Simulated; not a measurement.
# The cluster B₂H₄− (doublet): single points with varied inputs

Aim: run the cluster B₂H₄− (doublet) under a spread of inputs, and see what each costs and gives.

Program: an electronic-structure code, Gaussian basis. Level of theory: the settings change from run to run. These are calculated values, not measurements.

## Step 1: The relaxed structure

The structure was relaxed beforehand with PBE-D4 in a triple-zeta def2 set.

6 atoms, charge -1, spin multiplicity 2.

Atoms are counted from 1 here; the program's logs count them from 0.

Bond lengths: B1–B2 1.649 Å, B1–H4 1.231 Å, B1–H5 1.231 Å, B2–H3 1.231 Å, B2–H6 1.231 Å. Angles: B2–B1–H4 123.7°, B2–B1–H5 123.7°, H4–B1–H5 112.6°, B1–B2–H3 123.7°, B1–B2–H6 123.7°, H3–B2–H6 112.6°.

## Step 2: wB97/def2-SVPD

Options: charge -2, multiplicity 1.

File in.yaml:

```yaml
crystal:
  periodic: [false, false, false]
  atoms:
    - {symbol: B, position_ang: [0.067201, 0.805774, -0.160516]}
    - {symbol: B, position_ang: [-0.067340, -0.805753, 0.160545]}
    - {symbol: H, position_ang: [-0.260871, -1.660510, -0.704150]}
    - {symbol: H, position_ang: [-0.014794, 1.285998, -1.291190]}
    - {symbol: H, position_ang: [0.260914, 1.660530, 0.704140]}
    - {symbol: H, position_ang: [0.014890, -1.286029, 1.291181]}
basis:
  gaussian: {orbitals: def2-SVPD}
total_charge: -2
hamiltonian: {xc: {name: wB97}}
output: {forces: true}
```

Command:

```console
$ dft run in.yaml --threads 4 --pin off --events-out ev --progress --plain --max-ram 3916MiB
```

The program printed:

```text
Functional definition: wB97
  name "wB97"
  cite "Chai & Head-Gordon, J. Chem. Phys. 128, 084106 (2008) doi:10.1063/1.2834918"
  cite "Becke, J. Chem. Phys. 107, 8554 (1997) doi:10.1063/1.475007"
  parameter omega = 0.4/bohr
  parameter cx1 = 1.13116
  parameter cx2 = -2.74915
  parameter cx3 = 12.0900
  parameter cx4 = -5.71642
  parameter css1 = -2.55352
  parameter css2 = 11.8926
  parameter css3 = -26.9452
  parameter css4 = 17.0927
  parameter cos1 = 3.99051
  parameter cos2 = -17.0066
  parameter cos3 = 1.07292
  parameter cos4 = 8.88211
  # The coefficients of nought are those of the uniform gas.
  exchange = spin_sum(e_x_unif_sr(omega)*poly(b97_u_x, 1, cx1, cx2, cx3, cx4)) + exact_x_lr(omega)
  correlation = spin_sum(e_c_pw_same_spin*poly(b97_u_same, 1, css1, css2, css3, css4))
      + integral(e_c_pw_opposite_spin*poly(b97_u_opposite, 1, cos1, cos2, cos3, cos4))
574 factors; their error is unknown
332 factors; integrals over basis functions are off by at most 1.3e-5 eV
mean field evaluation 1: about -1408.5185 eV, gradient 1.5e1 eV
mean field evaluation 2: about -1409.3291 eV, gradient 7.4e0 eV
mean field evaluation 4: about -1409.5448 eV, gradient 1.8e-1 eV
mean field evaluation 8: about -1409.5341 eV, gradient 9.8e-2 eV
mean field evaluation 16: about -1409.5342 eV, gradient 1.6e-5 eV
mean field -1409.53422445 eV, -51.7994273318 hartree, gradient 1.6e-5 eV, S^2 0.000000; 0 other end points of the search recorded, 0 dependent functions left out
the calculation of the forces begins
reference -1409.53421174 eV, -51.7994268650 hartree; 8, 8 occupied and 64, 64 virtual orbitals, 574 factors
Total energy: -1409.53421174 eV, -51.7994268650 hartree
Atom 0 at     0.067201     0.805774    -0.160516 Å, force    -0.150879    -1.804948     0.359626 eV/Å
Atom 1 at    -0.067340    -0.805753     0.160545 Å, force     0.150625     1.804972    -0.359565 eV/Å
Atom 2 at    -0.260871    -1.660510    -0.704150 Å, force    -0.135951    -0.641678    -0.569881 eV/Å
Atom 3 at    -0.014794     1.285998    -1.291190 Å, force    -0.049803     0.389197    -0.775262 eV/Å
Atom 4 at     0.260914     1.660530     0.704140 Å, force     0.136047     0.641656     0.569855 eV/Å
Atom 5 at     0.014890    -1.286029     1.291181 Å, force     0.049961    -0.389198     0.775227 eV/Å
Dipole moment:     0.000218    -0.000023    -0.000025 e Å
```

Wall time 1 s (4 threads of Arm Neoverse V1, shared host).

Largest force 1.847 eV/Å.

## Step 3: LC-wPBE/6-31G

Set apart from the defaults: multiplicity 4, relativity set to none, high accuracy.

in.yaml: that of step 2 with these lines changed.

```diff
@@ -10,5 +10,7 @@
 basis:
-  gaussian: {orbitals: def2-SVPD}
-total_charge: -2
-hamiltonian: {xc: {name: wB97}}
-output: {forces: true}
+  gaussian: {orbitals: 6-31G}
+total_charge: -1
+magnetization: {spin_polarized: true, initial_magnetization: 3}
+hamiltonian: {xc: {name: LC-wPBE}, pseudopotentials: {relativity: none}}
+accuracy: high
+scf: {omitted_lower_state_checks: [starts]}
```

The command is unchanged.

The program printed:

```text
Functional definition: LC-wPBE
  name "LC-wPBE"
  cite "Vydrov & Scuseria, J. Chem. Phys. 125, 234109 (2006) doi:10.1063/1.2409292"
  cite "Heyd & Scuseria, J. Chem. Phys. 120, 7274 (2004) doi:10.1063/1.1668634"
  cite "Ernzerhof & Perdew, J. Chem. Phys. 109, 3313 (1998) doi:10.1063/1.476928"
  cite "Perdew, Burke & Ernzerhof, Phys. Rev. Lett. 77, 3865 (1996) doi:10.1103/PhysRevLett.77.3865"
  parent pbe
  parameter omega = 0.4/bohr
  exchange = pbe_x_sr(omega) + exact_x_lr(omega)
  correlation = pbe_c
these checks for a lower state are left out or cut short: starts
662 factors; integrals over basis functions are off by at most 3.2e-9 eV
289 factors; integrals over basis functions are off by at most 1.5e-9 eV
mean field evaluation 1: about -1408.5626 eV, gradient 8.2e0 eV
mean field evaluation 2: about -1409.2504 eV, gradient 2.7e0 eV
mean field evaluation 4: about -1409.3652 eV, gradient 4.4e-1 eV
mean field evaluation 8: about -1409.3618 eV, gradient 4.0e-3 eV
mean field evaluation 16: about -1409.3618 eV, gradient 4.7e-6 eV
mean field -1409.36178275 eV, -51.7930902165 hartree, gradient 2.4e-8 eV, S^2 3.757901; 0 other end points of the search recorded, 0 dependent functions left out
reference -1409.36178275 eV, -51.7930902165 hartree; 9, 6 occupied and 17, 20 virtual orbitals, 662 factors
Total energy: -1409.36178275 eV, -51.7930902165 hartree
Checks for a lower state left out: starts
```

Wall time 0.8 s (4 threads of Arm Neoverse V1, shared host).

⟨S²⟩ 3.758.

## Step 4: B2GP-PLYP/def2-SVPD

This run has atoms shaken by 0.03 Å.

File in.yaml:

```yaml
crystal:
  periodic: [false, false, false]
  atoms:
    - {symbol: B, position_ang: [0.091147, 0.805954, -0.160904]}
    - {symbol: B, position_ang: [-0.048058, -0.795385, 0.169339]}
    - {symbol: H, position_ang: [-0.283681, -1.669812, -0.676741]}
    - {symbol: H, position_ang: [-0.072663, 1.235130, -1.234195]}
    - {symbol: H, position_ang: [0.264992, 1.685175, 0.740370]}
    - {symbol: H, position_ang: [-0.000600, -1.258560, 1.320475]}
basis:
  gaussian: {orbitals: def2-SVPD}
total_charge: -1
magnetization: {spin_polarized: true, initial_magnetization: 1}
hamiltonian: {xc: {name: B2GP-PLYP}}
scf: {omitted_lower_state_checks: [starts]}
output: {forces: true}
```

Launched as before.

The program printed:

```text
Functional definition: B2GP-PLYP
  name "B2GP-PLYP"
  cite "Karton, Tarnopolsky, Lamère, Schatz & Martin, J. Phys. Chem. A 112, 12868 (2008) doi:10.1021/jp801805p"
  cite "Becke, Phys. Rev. A 38, 3098 (1988) doi:10.1103/PhysRevA.38.3098"
  cite "Lee, Yang & Parr, Phys. Rev. B 37, 785 (1988) doi:10.1103/PhysRevB.37.785"
  parameter a = 0.65
  parameter c = 0.36
  exchange = (1 - a)*b88_x + a*exact_x
  correlation = (1 - c)*lyp_c + c*(mp2_os + mp2_ss)
these checks for a lower state are left out or cut short: starts
714 factors; integrals over basis functions are off by at most 1.1e-3 eV
mean field evaluation 1: about -1410.2950 eV, gradient 6.8e0 eV
mean field evaluation 2: about -1410.2948 eV, gradient 6.8e0 eV
mean field evaluation 4: about -1410.7413 eV, gradient 5.1e-1 eV
mean field evaluation 8: about -1410.7436 eV, gradient 8.0e-3 eV
mean field evaluation 16: about -1410.7436 eV, gradient 2.6e-5 eV
mean field -1410.74360391 eV, -51.8438712075 hartree, gradient 5.1e-6 eV, S^2 0.753742; 0 other end points of the search recorded, 0 dependent functions left out
2 core orbitals not correlated: weight in the atoms' cores, before any rotation towards them, 1.000 or more for the frozen orbitals, at most 0.000 for the correlated occupied ones
reference -1410.74372654 eV, -51.8438757138 hartree; 6, 5 occupied and 64, 65 virtual orbitals, 714 factors
second order -6.25089247 eV of doubles, -0.00000000 eV of singles
the calculation of the forces begins
Total energy: -1412.99404782 eV, -51.9265734958 hartree
Atom 0 at     0.091147     0.805954    -0.160904 Å, force     0.063106     0.052244     1.684290 eV/Å
Atom 1 at    -0.048058    -0.795385     0.169339 Å, force    -0.114586    -0.412027     0.300513 eV/Å
Atom 2 at    -0.283681    -1.669812    -0.676741 Å, force     0.092254     0.175867     0.088660 eV/Å
Atom 3 at    -0.072663     1.235130    -1.234195 Å, force    -0.073572     0.637753    -1.274116 eV/Å
Atom 4 at     0.264992     1.685175     0.740370 Å, force    -0.021415    -0.511461    -0.573967 eV/Å
Atom 5 at    -0.000600    -1.258560     1.320475 Å, force     0.054214     0.057625    -0.225380 eV/Å
Dipole moment:    -0.006065     0.007412    -0.043541 e Å
Checks for a lower state left out: starts
```

It took 1.7 s on 4 threads of Arm Neoverse V1, shared host.

Largest force 1.686 eV/Å, ⟨S²⟩ 0.754.

## Step 5: SVWN5/pcseg-2

Options: multiplicity 4, a grid of angular degree 47.

File in.yaml:

```yaml
crystal:
  periodic: [false, false, false]
  atoms:
    - {symbol: B, position_ang: [0.067201, 0.805774, -0.160516]}
    - {symbol: B, position_ang: [-0.067340, -0.805753, 0.160545]}
    - {symbol: H, position_ang: [-0.260871, -1.660510, -0.704150]}
    - {symbol: H, position_ang: [-0.014794, 1.285998, -1.291190]}
    - {symbol: H, position_ang: [0.260914, 1.660530, 0.704140]}
    - {symbol: H, position_ang: [0.014890, -1.286029, 1.291181]}
basis:
  gaussian: {orbitals: pcseg-2, final_grid: {core_spheres: 20, valence_spheres: 16, degree: 47}}
total_charge: -1
magnetization: {spin_polarized: true, initial_magnetization: 3}
hamiltonian: {xc: {name: SVWN5}}
scf: {omitted_lower_state_checks: [starts]}
output: {forces: true}
```

Same command.

The program printed:

```text
Functional definition: SVWN5
  name "SVWN5"
  cite "Dirac, Proc. Camb. Phil. Soc. 26, 376 (1930) doi:10.1017/S0305004100016108"
  cite "Slater, Phys. Rev. 81, 385 (1951) doi:10.1103/PhysRev.81.385"
  cite "Vosko, Wilk & Nusair, Can. J. Phys. 58, 1200 (1980) doi:10.1139/p80-159"
  exchange = slater_x
  correlation = vwn5_c
these checks for a lower state are left out or cut short: starts
564 factors; their error is unknown
mean field evaluation 1: about -1392.0088 eV, gradient 1.9e1 eV
mean field evaluation 2: about -1380.9202 eV, gradient 3.9e1 eV
mean field evaluation 4: about -1395.2490 eV, gradient 2.5e0 eV
mean field evaluation 8: about -1395.2456 eV, gradient 4.1e-1 eV
mean field evaluation 16: about -1395.2461 eV, gradient 1.5e-5 eV
mean field -1395.24612051 eV, -51.2743491968 hartree, gradient 5.1e-6 eV, S^2 3.754651; 0 other end points of the search recorded, 0 dependent functions left out
the calculation of the forces begins
reference -1395.24615742 eV, -51.2743505534 hartree; 9, 6 occupied and 107, 110 virtual orbitals, 564 factors
Total energy: -1395.24615742 eV, -51.2743505534 hartree
Atom 0 at     0.067201     0.805774    -0.160516 Å, force     0.405745     4.859816    -0.968205 eV/Å
Atom 1 at    -0.067340    -0.805753     0.160545 Å, force    -0.405619    -4.859842     0.968174 eV/Å
Atom 2 at    -0.260871    -1.660510    -0.704150 Å, force     0.021677     0.799419    -0.540328 eV/Å
Atom 3 at    -0.014794     1.285998    -1.291190 Å, force    -0.123265    -0.937308    -0.194330 eV/Å
Atom 4 at     0.260914     1.660530     0.704140 Å, force    -0.021796    -0.799418     0.540352 eV/Å
Atom 5 at     0.014890    -1.286029     1.291181 Å, force     0.123259     0.937334     0.194336 eV/Å
Dipole moment:     0.000109    -0.000012    -0.000016 e Å
Checks for a lower state left out: starts
```

It took 0.95 s on 4 threads of Arm Neoverse V1, shared host.

Largest force 4.972 eV/Å, ⟨S²⟩ 3.755.

## Step 6: The runs in one table

| level | charge | multiplicity | geometry | functions | energy (eV) | time |
| --- | --- | --- | --- | --- | --- | --- |
| wB97/def2-SVPD | -2 | 1 | relaxed | 72 | -1409.534 | 1 s |
| LC-wPBE/6-31G | -1 | 4 | relaxed | 26 | -1409.362 | 0.8 s |
| B2GP-PLYP/def2-SVPD | -1 | 2 | shaken | 72 | -1412.994 | 1.7 s |
| SVWN5/pcseg-2 | -1 | 4 | relaxed | 116 | -1395.246 | 0.95 s |

## Step 7: Summary of results

| quantity | value |
| --- | --- |
| runs | 4 |
| quickest | LC-wPBE/6-31G, 0.8 s |
| slowest | B2GP-PLYP/def2-SVPD, 1.7 s |

**Reading.** The runs differ in state or geometry as well as level, so their energies can't be set against each other. Run time spans a factor of 2, from LC-wPBE/6-31G to B2GP-PLYP/def2-SVPD. The jobs differ in tasks and options as well as level.

A small anion of this charge may not be bound in the gas phase; the finite basis can hold electrons that would leave.
